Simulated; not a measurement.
In r²SCAN (plane waves, PAW), SnTe in the rock salt structure (Fm-3m) relaxes to a = 6.374 Å. Te has 6 nearest neighbours from 3.19 Å (octahedral); Sn has 6 nearest neighbours from 3.19 Å (octahedral). Its formation energy from the elements is -0.26 eV/atom, with no fitted shifts.

The Kohn–Sham gap is 0.14 eV (direct). The valence maximum lies at L and the conduction minimum at L (4 equivalent valleys). HSE06 on the same cell gives 0.25 eV. Gap from r²SCAN with spin–orbit coupling: 0.09 eV. The electron mass is 0.065, 0.12, 0.12 mₑ (principal values). The hole mass is 0.018, 0.018, 0.068 mₑ (principal values).

An equation-of-state fit gives a bulk modulus of 43.8 GPa. Bader charges are Te -0.70, Sn +0.70 e.

Measured, for comparison: gap (eV) 0.30 [bulk gap, ARPES or transport; 0 K or low temperature; 4 K; as given in Yoichi Ando, Journal of the Physical Society of Japan (2013), arXiv:1304.5693] against 0.14 (0.09 with spin–orbit coupling); HSE06 0.25; a (Å) 6.316 [room temperature; as given in Ayanesh Maiti, Ankita Singh, Kartik K. Iyer et al., Applied Physics Letters (2022), arXiv:2109.01420] against 6.374; B₀ (GPa) 37.8 [temperature not stated; as given in Cormac Toher, Corey Oses, Jose J. Plata et al., Physical Review Materials (2017), arXiv:1611.05714] against 43.8. The calculation is for a static lattice.

Symmetry was held in the r²SCAN relaxation. The references are the lowest solids computed at this level, not always the standard phases. Spin–orbit coupling is left out wherever it is not named.

Potentials: the later of the program's two PAW sets.
